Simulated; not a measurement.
Heat spreaders: bulk value against film value

A comparison from first-principles data. A high bulk conductivity often rests on phonons with long mean free paths, though not always, and thin layers cut exactly those.

The yardstick is GaAs. Boundaries 100 nm apart add a scattering rate |v|/L to each mode. Flux 5 GW/m² across the layer.

**Data**

Methods, by column: bulk κ: LDA, phonon Boltzmann equation with three-phonon and isotope scattering, 300 K, full solution, mean over directions; bulk κ by relaxation time, film κ, the median mean free path: LDA, phonon Boltzmann equation with three-phonon and isotope scattering, 300 K, relaxation-time approximation.

Working rules: share kept = film value/bulk value, both by relaxation time; drop = flux × thickness/κ; relative value = κ_film/κ_film,ref.

```tsv
crystal	bulk κ (W/(m·K))	bulk κ, relaxation time (W/(m·K))	κ at 100 nm (W/(m·K))	median mean free path (nm)	measured κ near 300 K (W/(m·K))	share kept (%)	temperature drop (K)	film κ (relative)
GaAs (zinc blende), reference	44	42	16	200	–	38	31	1.00
CuI (zinc blende)	15	14	5.8	200	–	41	86	0.36
NaCl (rock salt)	11	9.0	7.3	13	7.10	81	68	0.46
WTe2 (P6₃/mmc, hP6)	28	26	9.8	240	–	38	51	0.61
CdTe (zinc blende)	10	9.9	3.6	250	7.50	36	140	0.23
MgS (zinc blende)	32	28	16	41	–	57	31	1.00
CdS (zinc blende)	24	22	8.6	200	–	39	58	0.54
```

Runs started from generated or typed cells of the structure named: GaAs; CuI; CdTe; CdS. No claim is made that these are known or stable phases: WTe2 (P6₃/mmc, hP6). Over 15 meV/atom above the lowest phase of their formula at hand: MgS (31 meV/atom, r²SCAN). Spin–orbit coupling is left out unless named. LDA has no dispersion term, so the spacing of layers, chains or molecules in WTe2 (P6₃/mmc, hP6) can be off by several percent. This layered crystal conducts heat much better along its layers than across them, and its κ here is a mean over directions: with the layers lying flat in the film, the temperature drop would be larger than listed.

**Worked example**

Arithmetic for CdTe:

1. share kept: 100 × 3.6/9.9 = 36 %
2. temperature drop: 5 GW/m² × 100 nm/3.6 = 140 K
3. relative film κ: 3.6/16 = 0.23

**Result**

In order of relative film κ, highest first: GaAs (1.00 ± 0.18) ≈ MgS (1.00 ± 0.18), WTe2 (P6₃/mmc, hP6) (0.61 ± 0.11) ≈ CdS (0.54 ± 0.097) ≈ NaCl (0.46 ± 0.082) ≈ CuI (0.36 ± 0.065), CdTe (0.23 ± 0.041). The ± follows from allowances picked for this note (film κ 15 %, 10 % for the model), carried to first order and added in quadrature, each row's own inputs moving alone; ≈ joins neighbours closer than their two ± added in quadrature. At the edge of that rule, so that a last digit could turn the call: CuI and NaCl. On this figure 0 of 6 candidates do clearly better than the reference.

The trade-off between high bulk κ and high share kept leaves these rows undominated: NaCl (11, 81); MgS (32, 57); GaAs (44, 38). The reference is on the front.

Share kept falls with the median mean free path in these rows (rank correlation −0.93 over 7 rows). The usual reason: the longer the paths that carry the heat, the more a boundary removes. The usual expectation is that bulk κ rises with the median mean free path (κ is heat capacity times speed times path, and the path varies most). These rows show no such trend (rank correlation −0.19 over 7 rows); without CdTe it is 0.33.

Bulk κ, computed minus measured: NaCl +55 %, CdTe +33 %. The cause may lie in the method, in the phase or state computed, or in the measured entry. CuI has no measured value in the table, but real CuI is known to conduct heat far worse than computed here, so its place above CdTe holds for this model only.

**Caveats**

Four-phonon, defect and interface scattering are left out, and supercells and meshes follow a common rule, not a convergence test for each crystal. The rows are a sample and no shortlist: familiar crystals first, some related and some not, whatever their agreement with measurement; tables with many equal figures were not kept. As a rule kept out of such tables: 4f compounds, open-shell compounds run without a Hubbard term, cells found unstable in the tests at hand, cells close to a higher symmetry, and runs set to a pressure or over 12 % in volume from the crystal's fullest run. A dash marks a value that is not given here.

A measured value of the kinds listed is shown where the reference table holds a checked lead value of that kind for the structure, not marked there as doubtful, approximate or recalled, whatever its agreement with ours; values from the Materials Project, the COD, web pages and sources after 2024 are not used, and direct gaps only where our runs find the gap direct. Measured values: NaCl κ (lattice; room temperature; 300 K), CdTe κ (lattice; room temperature; 300 K), as given in Toher et al. 2017, arXiv:1611.05714. Differences from them hold thermal and zero-point effects unless the basis says static lattice.
